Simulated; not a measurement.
Data sheet: Bi2Te3 (DFT)

Bi$_{2}$Te$_{3}$:
```
Bi2Te3
1.0
    2.20079     1.27063    10.53413
   -2.20079     1.27063    10.53413
    0.00000    -2.54125    10.53413
Bi Te
2 3
Direct
  0.60200   0.60200   0.60200
  0.39800   0.39800   0.39800
  0.78545   0.78545   0.78545
  0.21455   0.21455   0.21455
  0.00000   0.00000   0.00000
```

Space group R-3m (No. 166); conventional cell a = 4.402 Å, b = 4.402 Å, c = 31.602 Å, α = 90.00°, β = 90.00°, γ = 120.00°.

Method: the unnamed program at the r²SCAN+D4 level (PAW). The cell and atoms are relaxed at this level. Other levels are named where they apply.

**Cell and energy**

```
Quantity                                                            Result
-----------------------------------------------------  -------------------
Volume per atom                                                   35.35 Å³
Density                                                         7.52 g/cm³
Formation energy from the elements (no fitted shifts)  -26 kJ/mol of atoms
```

**Electronic structure**

```
Quantity                                                            Value
-------------------------------  ----------------------------------------
Band gap                                                 0.74 eV (direct)
Valence-band maximum                                                 at Γ
Conduction-band minimum                                              at Γ
Electron effective mass          0.092, 0.092, 0.50 mₑ (principal values)
Hole effective mass                0.15, 0.15, 0.49 mₑ (principal values)
HSE06 gap on the r²SCAN+D4 cell                                   0.89 eV
Gap with spin–orbit coupling           about 0.12 eV on the mesh and path
```

**Mechanics**

```
Quantity                                                                                                       Value
--------------------------------------------  ----------------------------------------------------------------------
Bulk modulus (Birch–Murnaghan fit)                                                                          234 kbar
Pressure derivative B′                                                                                          12.5
Elastic constants (relaxed ions, GPa)         C11 = 68.0, C12 = 18.1, C13 = 16.7, C14 = -9.1, C33 = 28.8, C44 = 17.5
Mechanical stability                                                          stable (all eigenvalues of C positive)
Hill bulk and shear moduli                                                                         27.4 and 17.3 GPa
Young's modulus                                                                                             42.9 GPa
Poisson's ratio                                                                                                 0.24
Debye temperature from the elastic constants                                                                   153 K
```

**Charges**

```
Quantity                               Value
-------------  -----------------------------
Bader charges  Bi +0.78, Te -0.68 to -0.44 e
```

Measured values beside these (the calculation is for a static lattice, so differences also hold thermal and zero-point effects unless the basis says static lattice):

```tsv
quantity	measured	r²SCAN+D4	basis and source
a (Å)	4.386	4.402	temperature not stated; as given in Xin Luo, Michael B. Sullivan, Su Ying Quek, Physical Review B (2012), arXiv:1308.1523
c (Å)	30.497	31.602	temperature not stated; as given in Xin Luo, Michael B. Sullivan, Su Ying Quek, Physical Review B (2012), arXiv:1308.1523
B₀ (GPa)	37.0	23.4	temperature not stated; sources disagree; as given in Cormac Toher, Corey Oses, Jose J. Plata et al., Physical Review Materials (2017), arXiv:1611.05714
K_Hill (GPa)	37.0	27.4	temperature not stated; as given in Cormac Toher, Corey Oses, Jose J. Plata et al., Physical Review Materials (2017), arXiv:1611.05714
C11 (GPa)	68.5	68.0	temperature not stated; as given in arXiv:1811.08464
C12 (GPa)	21.8	18.1	temperature not stated; as given in arXiv:1811.08464
C13 (GPa)	27.0	16.7	temperature not stated; as given in arXiv:1811.08464
C33 (GPa)	47.7	28.8	temperature not stated; as given in arXiv:1811.08464
C44 (GPa)	27.4	17.5	temperature not stated; as given in arXiv:1811.08464
```

The cell was relaxed with r²SCAN+D4 under the symmetry of its start. The references are the lowest solids computed at this level, not always the standard phases. Scalar-relativistic: spin–orbit coupling is off unless named, which matters more the heavier the elements.

Potentials: the earlier of the program's two PAW sets. The files were generated under PBE; for other functionals the program regenerates the frozen cores, and for LDA and PBEsol the local potential too.
